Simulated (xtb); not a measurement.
xtb input (GFN1-xTB):

```bash
xtb mol.xyz --gfn 1 --sp --chrg 0 --uhf 1
```
mol.xyz:
```
7

C      0.05642585     0.73130304    -0.13077437
C      1.52312736     0.67639230     0.04806753
Cl    -0.86834479    -0.70435064     0.04930713
H     -0.46096356     1.53945918    -0.62387398
H      1.93775869     1.68571894     0.03825061
H      1.79264150     0.19872643     0.99385005
H      2.01510562     0.10388438    -0.75020696
```

Output:

```
-----------------------------------------------------------
     |                   =====================                   |
     |                           x T B                           |
     |                   =====================                   |
     |                         S. Grimme                         |
     |          Mulliken Center for Theoretical Chemistry        |
     |                    University of Bonn                     |
      -----------------------------------------------------------

   xtb is free software: you can redistribute it and/or modify it under
   the terms of the GNU Lesser General Public License as published by
   the Free Software Foundation, either version 3 of the License, or
   (at your option) any later version.

   xtb is distributed in the hope that it will be useful,
   but WITHOUT ANY WARRANTY; without even the implied warranty of
   MERCHANTABILITY or FITNESS FOR A PARTICULAR PURPOSE.  See the
   GNU Lesser General Public License for more details.

   Cite this work as:
   * C. Bannwarth, E. Caldeweyher, S. Ehlert, A. Hansen, P. Pracht,
     J. Seibert, S. Spicher, S. Grimme, WIREs Comput. Mol. Sci., 2020, 11,
     e01493. DOI: 10.1002/wcms.1493

   for GFN2-xTB:
   * C. Bannwarth, S. Ehlert and S. Grimme., J. Chem. Theory Comput., 2019,
     15, 1652-1671. DOI: 10.1021/acs.jctc.8b01176
   for GFN1-xTB:
   * S. Grimme, C. Bannwarth, P. Shushkov, J. Chem. Theory Comput., 2017,
     13, 1989-2009. DOI: 10.1021/acs.jctc.7b00118
   for GFN0-xTB:
   * P. Pracht, E. Caldeweyher, S. Ehlert, S. Grimme, ChemRxiv, 2019, preprint.
     DOI: 10.26434/chemrxiv.8326202.v1
   for GFN-FF:
   * S. Spicher and S. Grimme, Angew. Chem. Int. Ed., 2020, 59, 15665-15673.
     DOI: 10.1002/anie.202004239

   for ALPB and GBSA implicit solvation:
   * S. Ehlert, M. Stahn, S. Spicher, S. Grimme, J. Chem. Theory Comput.,
     2021, 17, 4250-4261. DOI: 10.1021/acs.jctc.1c00471

   for ddCOSMO and CPCM-X implicit solvation:
   * M. Stahn, S. Ehlert, S. Grimme, J. Phys. Chem. A,
     2023, XX, XXXX-XXXX. DOI: 10.1021/acs.jpca.3c04382

   for DFT-D4:
   * E. Caldeweyher, C. Bannwarth and S. Grimme, J. Chem. Phys., 2017,
     147, 034112. DOI: 10.1063/1.4993215
   * E. Caldeweyher, S. Ehlert, A. Hansen, H. Neugebauer, S. Spicher,
     C. Bannwarth and S. Grimme, J. Chem. Phys., 2019, 150, 154122.
     DOI: 10.1063/1.5090222
   * E. Caldeweyher, J.-M. Mewes, S. Ehlert and S. Grimme, Phys. Chem. Chem. Phys.
     2020, 22, 8499-8512. DOI: 10.1039/D0CP00502A

   for sTDA-xTB:
   * S. Grimme and C. Bannwarth, J. Chem. Phys., 2016, 145, 054103.
     DOI: 10.1063/1.4959605

   in the mass-spec context:
   * V. Asgeirsson, C. Bauer and S. Grimme, Chem. Sci., 2017, 8, 4879.
[...]
        13                         -0.0928751              -2.5273
        14                         -0.0710922              -1.9345
        15                         -0.0652102              -1.7745
       ...                                ...                  ...
        25                          0.4462666              12.1435
      -------------------------------------------------------------
                  HL-Gap            0.1638187 Eh            4.4577 eV
             Fermi-level           -0.3256248 Eh           -8.8607 eV

 SCC (total)                   0 d,  0 h,  0 min,  0.011 sec
 SCC setup                      ...        0 min,  0.000 sec (  1.728%)
 Dispersion                     ...        0 min,  0.000 sec (  0.750%)
 classical contributions        ...        0 min,  0.000 sec (  0.458%)
 integral evaluation            ...        0 min,  0.002 sec ( 21.858%)
 iterations                     ...        0 min,  0.004 sec ( 33.429%)
 molecular gradient             ...        0 min,  0.004 sec ( 37.751%)
 printout                       ...        0 min,  0.000 sec (  3.709%)

         :::::::::::::::::::::::::::::::::::::::::::::::::::::
         ::                     SUMMARY                     ::
         :::::::::::::::::::::::::::::::::::::::::::::::::::::
         :: total energy             -10.561029231515 Eh    ::
         :: gradient norm              0.017089660149 Eh/a0 ::
         :: HOMO-LUMO gap              4.457733092587 eV    ::
         ::.................................................::
         :: SCC energy               -10.652203098701 Eh    ::
         :: -> electrostatic           0.001069161193 Eh    ::
         :: repulsion energy           0.092862677973 Eh    ::
         :: dispersion energy         -0.001688810787 Eh    ::
         :: halogen bond corr.         0.000000000000 Eh    ::
         :: add. restraining           0.000000000000 Eh    ::
         :: total charge               0.000000000000 e     ::
         :::::::::::::::::::::::::::::::::::::::::::::::::::::

           -------------------------------------------------
          |                Property Printout                |
           -------------------------------------------------

    * Orbital Energies and Occupations

         #    Occupation            Energy/Eh            Energy/eV
      -------------------------------------------------------------
         1        2.0000           -0.9057754             -24.6474
         2        2.0000           -0.6532092             -17.7747
         3        2.0000           -0.6083203             -16.5532
         4        2.0000           -0.5579180             -15.1817
         5        2.0000           -0.5392267             -14.6731
         6        2.0000           -0.5282413             -14.3742
         7        2.0000           -0.5002067             -13.6113
         8        2.0000           -0.4795684             -13.0497
         9        2.0000           -0.4517712             -12.2933
        10        1.0000           -0.3381823              -9.2024 (HOMO)
        11                         -0.1743636              -4.7447 (LUMO)
        12                         -0.1376107              -3.7446
        13                         -0.0928751              -2.5273
        14                         -0.0710922              -1.9345
        15                         -0.0652102              -1.7745
        16                         -0.0357249              -0.9721
        17                         -0.0346877              -0.9439
Note: The following floating-point exceptions are signalling: IEEE_DENORMAL
normal termination of xtb
        18                         -0.0331350              -0.9016
        19                         -0.0092463              -0.2516
        20                          0.1590629               4.3283
        21                          0.2033348               5.5330
       ...                                ...                  ...
        25                          0.4462666              12.1435
      -------------------------------------------------------------
                  HL-Gap            0.1638187 Eh            4.4577 eV
             Fermi-level           -0.3256248 Eh           -8.8607 eV

  Mulliken/CM5 charges         n(s)   n(p)   n(d)
     1C     0.00901 -0.05117   1.069  2.922  0.000
     2C    -0.07645 -0.22085   1.005  3.071  0.000
     3Cl   -0.08708 -0.09211   1.943  5.133  0.011
     4H     0.03123  0.08660   0.969  0.000  0.000
     5H     0.03759  0.08914   0.962  0.000  0.000
     6H     0.04070  0.09254   0.959  0.000  0.000
     7H     0.04500  0.09587   0.955  0.000  0.000

Wiberg/Mayer (AO) data.
largest (>0.10) Wiberg bond orders for each atom

 ---------------------------------------------------------------------------
     #   Z sym  total        # sym  WBO       # sym  WBO       # sym  WBO
 ---------------------------------------------------------------------------
     1   6 C    3.326 --     3 Cl   1.199     2 C    1.080     4 H    0.987
     2   6 C    3.997 --     1 C    1.080     5 H    0.979     6 H    0.969
                             7 H    0.951
     3  17 Cl   1.263 --     1 C    1.199
     4   1 H    1.010 --     1 C    0.987
     5   1 H    1.008 --     2 C    0.979
     6   1 H    1.012 --     2 C    0.969
     7   1 H    1.007 --     2 C    0.951
 ---------------------------------------------------------------------------

Topologies differ in total number of bonds
Writing topology from bond orders to xtbtopo.mol

 dipole moment from electron density (au)
     X       Y       Z
   0.4351   0.3373  -0.1278  total (Debye):    1.436

           -------------------------------------------------
          | TOTAL ENERGY              -10.561029231515 Eh   |
          | GRADIENT NORM               0.017089660149 Eh/α |
          | HOMO-LUMO GAP               4.457733092587 eV   |
           -------------------------------------------------

------------------------------------------------------------------------
------------------------------------------------------------------------
 total:
 SCF:
```
